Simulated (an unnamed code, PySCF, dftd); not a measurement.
Species: C4H5N, charge 0, singlet. C4H5N (SMILES c1cc[nH]c1).
B3LYP-D3(BJ)/def2-TZVP minimum from the unnamed code:
```xyz
10

H      0.0211    -0.0014     2.1219
N      0.0111    -0.0008     1.1183
C      0.0095     1.1219     0.3315
C     -0.0029    -1.1224     0.3301
C     -0.0058     0.7114    -0.9796
C     -0.0137    -0.7101    -0.9804
H      0.0192     2.1075     0.7635
H     -0.0040    -2.1085     0.7609
H     -0.0109     1.3576    -1.8413
H     -0.0258    -1.3551    -1.8429
```

Quantity: enthalpy of formation at 298 K (by atomisation, with rigid-rotor harmonic-oscillator terms from PySCF's Hessian at B3LYP-D3(BJ)/def2-TZVP and the atoms' measured values of the G2/97 table; no spin-orbit terms), in kcal/mol. Radicals and triplets start from unrestricted determinants; spin-orbit coupling is neglected. Cores are frozen in correlated methods. Rows without X2C or -DK are non-relativistic. CBS(X,Y): correlation extrapolated as X^-3, Hartree-Fock from the larger set. A bracket is a step between two methods taken in the basis named. Functionals run without relativity, which enters their misses. Double hybrids freeze cores in their MP2 part. 'core' is core correlation in cc-pwCVTZ, 'X2C' scalar relativity in cc-pVTZ-DK, both at CCSD(T). Where a partner has so few electrons that a lower coupled-cluster level is exact, that level stands in.

Measured: 25.9 kcal/mol, 108.4 kJ/mol (G2/97 table in ASE (Curtiss et al.)); atomic spin-orbit terms, which the calculations lack, would raise the computed values.

```tsv
level	program	enthalpy of formation at 298 K (kcal/mol)	error against that value
r2SCAN-D4/def2-TZVPD	unnamed code + dftd4	21.2	-4.7
B3LYP/def2-TZVPD	unnamed code	30.2	4.3
PBE0/def2-TZVPD	unnamed code	12.4	-13.5
B2GP-PLYP-D3(BJ)/def2-TZVPD	unnamed code + dftd3	35.3	9.4
MP2/cc-pVQZ	unnamed code	11.6	-14.3
CCSD(T)/cc-pVQZ	unnamed code	41.4	15.5
CCSD(T)/CBS(cc-pVTZ,cc-pVQZ)	unnamed code	30.0	4.1
CCSDT(Q)/cc-pVDZ	unnamed code	114.0	88.1
CCSD(T)/CBS(cc-pVTZ,cc-pVQZ) + [CCSDT(Q) - CCSD(T)]/cc-pVDZ + core + X2C	unnamed code	24.7	-1.2
```
